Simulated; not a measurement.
hcp Co, treated with PBEsol (plane waves, PAW).

Settings: plane-wave cutoff 520 eV, 30×30×16 k mesh (along the axes of the cell as run), Fermi–Dirac smearing of 0.0405 eV width, spin-polarised with parallel moments, scalar-relativistic PAW data made under PBE.

Computed at the level's own relaxed cell.

```yaml
crystal:
  lattice:
    - [2.45669, 0.00000, 0.00000]
    - [-1.22834, 2.12755, 0.00000]
    - [0.00000, 0.00000, 3.96936]
  atoms:
    - { symbol: Co, position: [0.66667, 0.33333, 0.75000] }
    - { symbol: Co, position: [0.33333, 0.66667, 0.25000] }
```

Question: Give the elastic tensor (Voigt notation, GPa, ions relaxed, in the Cartesian axes of the cell as printed).

Answer: 
```
  421.0   194.3   132.1     0.0     0.0     0.0
  194.3   421.0   132.1     0.0     0.0     0.0
  132.1   132.1   467.5     0.0     0.0     0.0
    0.0     0.0     0.0   111.4     0.0     0.0
    0.0     0.0     0.0     0.0   111.4     0.0
    0.0     0.0     0.0     0.0     0.0   113.4
```

Measured, for comparison: elastic constant C11 306 GPa, elastic constant C12 165 GPa, elastic constant C44 75 GPa, elastic constant C33 357 GPa (temperature not stated, no zero-point or thermal correction; as tabulated in Steinle-Neumann et al. (1999), arXiv:cond-mat/9904431). Computed less measured: elastic constant C11 +38 %, elastic constant C12 +18 %, elastic constant C33 +31 %.

Static lattice: no zero-point or thermal effects.
